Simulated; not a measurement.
For rock-salt SrS, LDA (plane waves, PAW) gives:

| Property | Value |
|---|---|
| lattice parameter a | 5.904 Å |
| bulk modulus | 58.4 GPa |
| cohesive energy | 5.14 eV/atom |
| band gap | 2.14 eV |

### Question
What does Hartree–Fock (plane waves, PAW) give for the same quantities?

### Answer

- lattice constant a: 6.213 Å (goes up by 5.2 %)
- bulk modulus: 46.7 GPa (decreases by 20 %)
- cohesive energy: 3.58 eV/atom (falls by 1.56 eV/atom)
- band gap: 9.76 eV (rises by 7.62 eV)

For comparison: lattice constant a 6.024 Å (measured, temperature not stated, no zero-point or thermal correction; as tabulated in Roshan et al. (2021), arXiv:2110.13857); cohesive energy 4.75 ± 0.03 eV/atom (worked out here from tabulated enthalpies at 298 K, copied from a table, unchecked, brought to a static lattice with a Debye model, atoms in their spin–orbit ground levels; inputs from the CRC Handbook).

Changes are worked out from the printed values.

Unless a cell is named, each level is at its own relaxed cell (LDA 25.72, Hartree–Fock 29.98 Å³/atom).

Levels without +SOC have no spin–orbit coupling; where heavier elements are present it shifts gaps, mostly down, and can invert bands. Density-functional gaps are differences of (generalised) Kohn–Sham levels.

The program's density-functional and Hartree–Fock values are scalar-relativistic unless marked +SOC, with PAW data made under PBE.
